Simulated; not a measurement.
# BH₃+ (doublet): PBE, revPBE, r2SCAN, PBE0, B3LYP, wB97X-V, wB97M-V, B2PLYP, RPA-PBE over vertical gaps between states and displaced geometries, cc-pVTZ, part 2 of 3

Gaussian basis; cc-pVTZ, all electrons in the functionals, frozen cores in the correlation of double hybrids and RPA. The steps go on from the part before.

## Step 14: PBE0, displaced geometry v1

in.yaml

```yaml
crystal:
  periodic: [false, false, false]
  atoms:
    - {symbol: B, position_ang: [0.000681, -0.000538, 0.074616]}
    - {symbol: H, position_ang: [-0.000152, 0.701104, -0.991284]}
    - {symbol: H, position_ang: [0.047812, 0.042630, 1.195063]}
    - {symbol: H, position_ang: [-0.054965, -0.737968, -1.004094]}
basis:
  gaussian: {orbitals: cc-pVTZ}
total_charge: 1
magnetization: {spin_polarized: true, initial_magnetization: 1}
hamiltonian: {xc: {name: PBE0}}
output: {orbitals: {seedname: orbitals}}
```

Launch:

```
$ dft run in.yaml --threads 1 --pin off --events-out ev --progress --plain --max-ram 2393MiB
```

The program printed, shortened:

```text
Functional definition: PBE0
  name "PBE0"
  cite "Adamo & Barone, J. Chem. Phys. 110, 6158 (1999) doi:10.1063/1.478522"
  cite "Perdew, Burke & Ernzerhof, Phys. Rev. Lett. 77, 3865 (1996) doi:10.1103/PhysRevLett.77.3865"
  parent pbe
[...]
392 factors; their error is unknown
[...]
mean field -710.96672791 eV, -26.1275453402 hartree, gradient 8.0e-5 eV, S^2 0.754072; 0 other end points of the search recorded, 0 dependent functions left out
reference -710.96675089 eV, -26.1275461846 hartree; 4, 3 occupied and 68, 69 virtual orbitals, 392 factors
Total energy: -710.96675089 eV, -26.1275461846 hartree
```

Wall time 0.69 s (1 thread of Arm Neoverse V1, shared host).

From the report: ⟨S²⟩ of the determinant 0.754 (pure doublet: 0.75).

From charge 1, doublet: +0.048 eV.

## Step 15: PBE0, displaced geometry v2

in.yaml

```yaml
crystal:
  periodic: [false, false, false]
  atoms:
    - {symbol: B, position_ang: [0.018817, 0.006921, 0.065471]}
    - {symbol: H, position_ang: [-0.146058, 0.733079, -0.977681]}
    - {symbol: H, position_ang: [-0.069437, -0.017129, 1.243098]}
    - {symbol: H, position_ang: [0.013671, -0.790183, -0.967647]}
basis:
  gaussian: {orbitals: cc-pVTZ}
total_charge: 1
magnetization: {spin_polarized: true, initial_magnetization: 1}
hamiltonian: {xc: {name: PBE0}}
output: {orbitals: {seedname: orbitals}}
```

Launched as before.

The program printed, shortened:

```text
Functional definition: PBE0
  name "PBE0"
  cite "Adamo & Barone, J. Chem. Phys. 110, 6158 (1999) doi:10.1063/1.478522"
  cite "Perdew, Burke & Ernzerhof, Phys. Rev. Lett. 77, 3865 (1996) doi:10.1103/PhysRevLett.77.3865"
  parent pbe
[...]
392 factors; their error is unknown
[...]
mean field -710.97693416 eV, -26.1279204130 hartree, gradient 1.2e-5 eV, S^2 0.754628; 0 other end points of the search recorded, 0 dependent functions left out
reference -710.97695704 eV, -26.1279212539 hartree; 4, 3 occupied and 68, 69 virtual orbitals, 392 factors
Total energy: -710.97695704 eV, -26.1279212539 hartree
```

Wall time 0.75 s (1 thread of Arm Neoverse V1, shared host).

From the report: ⟨S²⟩ of the determinant 0.755 (pure doublet: 0.75).

From charge 1, doublet: +0.038 eV.

## Step 16: B3LYP, charge 1, doublet

in.yaml

```yaml
crystal:
  periodic: [false, false, false]
  atoms:
    - {symbol: B, position_ang: [0.000000, 0.000000, 0.068140]}
    - {symbol: H, position_ang: [0.000000, 0.717784, -0.986606]}
    - {symbol: H, position_ang: [0.000000, 0.000000, 1.242354]}
    - {symbol: H, position_ang: [0.000000, -0.717784, -0.986606]}
basis:
  gaussian: {orbitals: cc-pVTZ}
total_charge: 1
magnetization: {spin_polarized: true, initial_magnetization: 1}
hamiltonian: {xc: {name: B3LYP}}
```

The command is unchanged.

The program printed, shortened:

```text
Functional definition: B3LYP
  name "B3LYP"
  cite "Stephens, Devlin, Chabalowski & Frisch, J. Phys. Chem. 98, 11623 (1994) doi:10.1021/j100096a001"
  cite "Becke, Phys. Rev. A 38, 3098 (1988) doi:10.1103/PhysRevA.38.3098"
  cite "Lee, Yang & Parr, Phys. Rev. B 37, 785 (1988) doi:10.1103/PhysRevB.37.785"
  cite "Vosko, Wilk & Nusair, Can. J. Phys. 58, 1200 (1980) doi:10.1139/p80-159"
[...]
392 factors; their error is unknown
[...]
mean field -712.43666983 eV, -26.1815647092 hartree, gradient 5.2e-6 eV, S^2 0.753314; 0 other end points of the search recorded, 0 dependent functions left out
reference -712.43684283 eV, -26.1815710669 hartree; 4, 3 occupied and 68, 69 virtual orbitals, 392 factors
Total energy: -712.43684283 eV, -26.1815710669 hartree
```

It took 0.78 s on 1 thread of Arm Neoverse V1, shared host.

From the report: ⟨S²⟩ of the determinant 0.753 (pure doublet: 0.75).

## Step 17: B3LYP, charge 1, quartet

Changes to in.yaml since step 16:

```diff
@@ -10,3 +10,3 @@
 total_charge: 1
-magnetization: {spin_polarized: true, initial_magnetization: 1}
+magnetization: {spin_polarized: true, initial_magnetization: 3}
 hamiltonian: {xc: {name: B3LYP}}
```

Same command.

The program printed, shortened:

```text
Functional definition: B3LYP
  name "B3LYP"
  cite "Stephens, Devlin, Chabalowski & Frisch, J. Phys. Chem. 98, 11623 (1994) doi:10.1021/j100096a001"
  cite "Becke, Phys. Rev. A 38, 3098 (1988) doi:10.1103/PhysRevA.38.3098"
  cite "Lee, Yang & Parr, Phys. Rev. B 37, 785 (1988) doi:10.1103/PhysRevB.37.785"
  cite "Vosko, Wilk & Nusair, Can. J. Phys. 58, 1200 (1980) doi:10.1139/p80-159"
[...]
392 factors; their error is unknown
[...]
mean field -705.96986417 eV, -25.9439139846 hartree, gradient 8.6e-6 eV, S^2 3.751642; 0 other end points of the search recorded, 0 dependent functions left out
reference -705.97005430 eV, -25.9439209719 hartree; 5, 2 occupied and 67, 70 virtual orbitals, 392 factors
Total energy: -705.97005430 eV, -25.9439209719 hartree
```

It took 0.91 s on 1 thread of Arm Neoverse V1, shared host.

From the report: ⟨S²⟩ of the determinant 3.752 (pure quartet: 3.75).

From charge 1, doublet: +6.467 eV.

## Step 18: B3LYP, displaced geometry v1

in.yaml

```yaml
crystal:
  periodic: [false, false, false]
  atoms:
    - {symbol: B, position_ang: [0.000681, -0.000538, 0.074616]}
    - {symbol: H, position_ang: [-0.000152, 0.701104, -0.991284]}
    - {symbol: H, position_ang: [0.047812, 0.042630, 1.195063]}
    - {symbol: H, position_ang: [-0.054965, -0.737968, -1.004094]}
basis:
  gaussian: {orbitals: cc-pVTZ}
total_charge: 1
magnetization: {spin_polarized: true, initial_magnetization: 1}
hamiltonian: {xc: {name: B3LYP}}
```

Same command.

The program printed, shortened:

```text
Functional definition: B3LYP
  name "B3LYP"
  cite "Stephens, Devlin, Chabalowski & Frisch, J. Phys. Chem. 98, 11623 (1994) doi:10.1021/j100096a001"
  cite "Becke, Phys. Rev. A 38, 3098 (1988) doi:10.1103/PhysRevA.38.3098"
  cite "Lee, Yang & Parr, Phys. Rev. B 37, 785 (1988) doi:10.1103/PhysRevB.37.785"
  cite "Vosko, Wilk & Nusair, Can. J. Phys. 58, 1200 (1980) doi:10.1139/p80-159"
[...]
392 factors; their error is unknown
[...]
mean field -712.39369863 eV, -26.1799855468 hartree, gradient 5.0e-5 eV, S^2 0.753272; 0 other end points of the search recorded, 0 dependent functions left out
reference -712.39387138 eV, -26.1799918952 hartree; 4, 3 occupied and 68, 69 virtual orbitals, 392 factors
Total energy: -712.39387138 eV, -26.1799918952 hartree
```

Run time: 0.75 s. Hardware: 1 thread of Arm Neoverse V1, shared host.

From the report: ⟨S²⟩ of the determinant 0.753 (pure doublet: 0.75).

From charge 1, doublet: +0.043 eV.

## Step 19: B3LYP, displaced geometry v2

in.yaml

```yaml
crystal:
  periodic: [false, false, false]
  atoms:
    - {symbol: B, position_ang: [0.018817, 0.006921, 0.065471]}
    - {symbol: H, position_ang: [-0.146058, 0.733079, -0.977681]}
    - {symbol: H, position_ang: [-0.069437, -0.017129, 1.243098]}
    - {symbol: H, position_ang: [0.013671, -0.790183, -0.967647]}
basis:
  gaussian: {orbitals: cc-pVTZ}
total_charge: 1
magnetization: {spin_polarized: true, initial_magnetization: 1}
hamiltonian: {xc: {name: B3LYP}}
```

Launched as before.

The program printed, shortened:

```text
Functional definition: B3LYP
  name "B3LYP"
  cite "Stephens, Devlin, Chabalowski & Frisch, J. Phys. Chem. 98, 11623 (1994) doi:10.1021/j100096a001"
  cite "Becke, Phys. Rev. A 38, 3098 (1988) doi:10.1103/PhysRevA.38.3098"
  cite "Lee, Yang & Parr, Phys. Rev. B 37, 785 (1988) doi:10.1103/PhysRevB.37.785"
  cite "Vosko, Wilk & Nusair, Can. J. Phys. 58, 1200 (1980) doi:10.1139/p80-159"
[...]
392 factors; their error is unknown
[...]
mean field -712.40300570 eV, -26.1803275753 hartree, gradient 5.1e-5 eV, S^2 0.753767; 0 other end points of the search recorded, 0 dependent functions left out
reference -712.40317989 eV, -26.1803339767 hartree; 4, 3 occupied and 68, 69 virtual orbitals, 392 factors
Total energy: -712.40317989 eV, -26.1803339767 hartree
```

Run time: 0.75 s. Hardware: 1 thread of Arm Neoverse V1, shared host.

From the report: ⟨S²⟩ of the determinant 0.754 (pure doublet: 0.75).

From charge 1, doublet: +0.034 eV.

## Step 20: wB97X-V, charge 1, doublet

in.yaml

```yaml
crystal:
  periodic: [false, false, false]
  atoms:
    - {symbol: B, position_ang: [0.000000, 0.000000, 0.068140]}
    - {symbol: H, position_ang: [0.000000, 0.717784, -0.986606]}
    - {symbol: H, position_ang: [0.000000, 0.000000, 1.242354]}
    - {symbol: H, position_ang: [0.000000, -0.717784, -0.986606]}
basis:
  gaussian: {orbitals: cc-pVTZ}
total_charge: 1
magnetization: {spin_polarized: true, initial_magnetization: 1}
hamiltonian: {xc: {name: wB97X-V}}
```

The command is unchanged.

The program printed, shortened:

```text
Functional definition: wB97X-V
  name "wB97X-V"
  cite "Mardirossian & Head-Gordon, Phys. Chem. Chem. Phys. 16, 9904 (2014) doi:10.1039/C3CP54374A"
  cite "Becke, J. Chem. Phys. 107, 8554 (1997) doi:10.1063/1.475007"
  cite "Vydrov & Van Voorhis, J. Chem. Phys. 133, 244103 (2010) doi:10.1063/1.3521275"
[...]
      + integral(e_c_pw_opposite_spin*poly(b97_u_opposite, cos0, cos1)) + vv10(b, c)
392 factors; their error is unknown
102 factors; integrals over basis functions are off by at most 1.9e-5 eV
[...]
mean field -711.94137360 eV, -26.1633629087 hartree, gradient 6.2e-5 eV, S^2 0.752702; 0 other end points of the search recorded, 0 dependent functions left out
reference -711.94137302 eV, -26.1633628872 hartree; 4, 3 occupied and 68, 69 virtual orbitals, 392 factors
Total energy: -711.94137302 eV, -26.1633628872 hartree
```

Wall time 2.2 s (1 thread of Arm Neoverse V1, shared host).

From the report: ⟨S²⟩ of the determinant 0.753 (pure doublet: 0.75).

## Step 21: wB97X-V, displaced geometry v1

in.yaml

```yaml
crystal:
  periodic: [false, false, false]
  atoms:
    - {symbol: B, position_ang: [0.000681, -0.000538, 0.074616]}
    - {symbol: H, position_ang: [-0.000152, 0.701104, -0.991284]}
    - {symbol: H, position_ang: [0.047812, 0.042630, 1.195063]}
    - {symbol: H, position_ang: [-0.054965, -0.737968, -1.004094]}
basis:
  gaussian: {orbitals: cc-pVTZ}
total_charge: 1
magnetization: {spin_polarized: true, initial_magnetization: 1}
hamiltonian: {xc: {name: wB97X-V}}
```

Launched as before.

The program printed, shortened:

```text
Functional definition: wB97X-V
  name "wB97X-V"
  cite "Mardirossian & Head-Gordon, Phys. Chem. Chem. Phys. 16, 9904 (2014) doi:10.1039/C3CP54374A"
  cite "Becke, J. Chem. Phys. 107, 8554 (1997) doi:10.1063/1.475007"
  cite "Vydrov & Van Voorhis, J. Chem. Phys. 133, 244103 (2010) doi:10.1063/1.3521275"
[...]
      + integral(e_c_pw_opposite_spin*poly(b97_u_opposite, cos0, cos1)) + vv10(b, c)
392 factors; their error is unknown
102 factors; integrals over basis functions are off by at most 1.9e-5 eV
[...]
mean field -711.89244709 eV, -26.1615648925 hartree, gradient 6.2e-5 eV, S^2 0.752675; 0 other end points of the search recorded, 0 dependent functions left out
reference -711.89244655 eV, -26.1615648729 hartree; 4, 3 occupied and 68, 69 virtual orbitals, 392 factors
Total energy: -711.89244655 eV, -26.1615648729 hartree
```

Wall time 2.2 s (1 thread of Arm Neoverse V1, shared host).

From the report: ⟨S²⟩ of the determinant 0.753 (pure doublet: 0.75).

From charge 1, doublet: +0.049 eV.

## Step 22: wB97M-V, charge 1, doublet

in.yaml

```yaml
crystal:
  periodic: [false, false, false]
  atoms:
    - {symbol: B, position_ang: [0.000000, 0.000000, 0.068140]}
    - {symbol: H, position_ang: [0.000000, 0.717784, -0.986606]}
    - {symbol: H, position_ang: [0.000000, 0.000000, 1.242354]}
    - {symbol: H, position_ang: [0.000000, -0.717784, -0.986606]}
basis:
  gaussian: {orbitals: cc-pVTZ}
total_charge: 1
magnetization: {spin_polarized: true, initial_magnetization: 1}
hamiltonian: {xc: {name: wB97M-V}}
output: {orbitals: {seedname: orbitals}}
```

The command is unchanged.

The program printed, shortened:

```text
Functional definition: wB97M-V
  name "wB97M-V"
  cite "Mardirossian & Head-Gordon, J. Chem. Phys. 144, 214110 (2016) doi:10.1063/1.4952647"
  cite "Becke, J. Chem. Phys. 107, 8554 (1997) doi:10.1063/1.475007"
  cite "Vydrov & Van Voorhis, J. Chem. Phys. 133, 244103 (2010) doi:10.1063/1.3521275"
  # Of w^i u^j: cxij and so on, Table III.
[...]
  gx(w, u) = 1 - cx + cx01*u + cx10*w
[...]
      + integral(e_c_pw_mod_opposite_spin*gos(b97_w_opposite, b97_u_opposite)) + vv10(b, c)
392 factors; their error is unknown
102 factors; integrals over basis functions are off by at most 1.9e-5 eV
[...]
mean field -711.37141904 eV, -26.1424174649 hartree, gradient 4.8e-5 eV, S^2 0.751826; 0 other end points of the search recorded, 0 dependent functions left out
reference -711.37145363 eV, -26.1424187359 hartree; 4, 3 occupied and 68, 69 virtual orbitals, 392 factors
Total energy: -711.37145363 eV, -26.1424187359 hartree
```

Run time: 2.4 s. Hardware: 1 thread of Arm Neoverse V1, shared host.

From the report: ⟨S²⟩ of the determinant 0.752 (pure doublet: 0.75).

## Step 23: wB97M-V, charge 1, quartet

Changes to in.yaml since step 22:

```diff
@@ -10,3 +10,3 @@
 total_charge: 1
-magnetization: {spin_polarized: true, initial_magnetization: 1}
+magnetization: {spin_polarized: true, initial_magnetization: 3}
 hamiltonian: {xc: {name: wB97M-V}}
```

The command is unchanged.

The program printed, shortened:

```text
Functional definition: wB97M-V
  name "wB97M-V"
  cite "Mardirossian & Head-Gordon, J. Chem. Phys. 144, 214110 (2016) doi:10.1063/1.4952647"
  cite "Becke, J. Chem. Phys. 107, 8554 (1997) doi:10.1063/1.475007"
  cite "Vydrov & Van Voorhis, J. Chem. Phys. 133, 244103 (2010) doi:10.1063/1.3521275"
  # Of w^i u^j: cxij and so on, Table III.
[...]
  gx(w, u) = 1 - cx + cx01*u + cx10*w
[...]
      + integral(e_c_pw_mod_opposite_spin*gos(b97_w_opposite, b97_u_opposite)) + vv10(b, c)
392 factors; their error is unknown
102 factors; integrals over basis functions are off by at most 1.9e-5 eV
[...]
mean field -704.86167892 eV, -25.9031889280 hartree, gradient 3.0e-5 eV, S^2 3.751269; 0 other end points of the search recorded, 0 dependent functions left out
reference -704.86171373 eV, -25.9031902073 hartree; 5, 2 occupied and 67, 70 virtual orbitals, 392 factors
Total energy: -704.86171373 eV, -25.9031902073 hartree
```

Run time: 3 s. Hardware: 1 thread of Arm Neoverse V1, shared host.

From the report: ⟨S²⟩ of the determinant 3.751 (pure quartet: 3.75).

From charge 1, doublet: +6.510 eV.

## Step 24: wB97M-V, displaced geometry v1

in.yaml

```yaml
crystal:
  periodic: [false, false, false]
  atoms:
    - {symbol: B, position_ang: [0.000681, -0.000538, 0.074616]}
    - {symbol: H, position_ang: [-0.000152, 0.701104, -0.991284]}
    - {symbol: H, position_ang: [0.047812, 0.042630, 1.195063]}
    - {symbol: H, position_ang: [-0.054965, -0.737968, -1.004094]}
basis:
  gaussian: {orbitals: cc-pVTZ}
total_charge: 1
magnetization: {spin_polarized: true, initial_magnetization: 1}
hamiltonian: {xc: {name: wB97M-V}}
output: {orbitals: {seedname: orbitals}}
```

Launched as before.

The program printed, shortened:

```text
Functional definition: wB97M-V
  name "wB97M-V"
  cite "Mardirossian & Head-Gordon, J. Chem. Phys. 144, 214110 (2016) doi:10.1063/1.4952647"
  cite "Becke, J. Chem. Phys. 107, 8554 (1997) doi:10.1063/1.475007"
  cite "Vydrov & Van Voorhis, J. Chem. Phys. 133, 244103 (2010) doi:10.1063/1.3521275"
  # Of w^i u^j: cxij and so on, Table III.
[...]
  gx(w, u) = 1 - cx + cx01*u + cx10*w
[...]
      + integral(e_c_pw_mod_opposite_spin*gos(b97_w_opposite, b97_u_opposite)) + vv10(b, c)
392 factors; their error is unknown
102 factors; integrals over basis functions are off by at most 1.9e-5 eV
[...]
mean field -711.33460409 eV, -26.1410645405 hartree, gradient 4.9e-5 eV, S^2 0.751783; 0 other end points of the search recorded, 0 dependent functions left out
reference -711.33463863 eV, -26.1410658096 hartree; 4, 3 occupied and 68, 69 virtual orbitals, 392 factors
Total energy: -711.33463863 eV, -26.1410658096 hartree
```

Wall time 2.7 s (1 thread of Arm Neoverse V1, shared host).

From the report: ⟨S²⟩ of the determinant 0.752 (pure doublet: 0.75).

From charge 1, doublet: +0.037 eV.

[end of part 2 of 3]
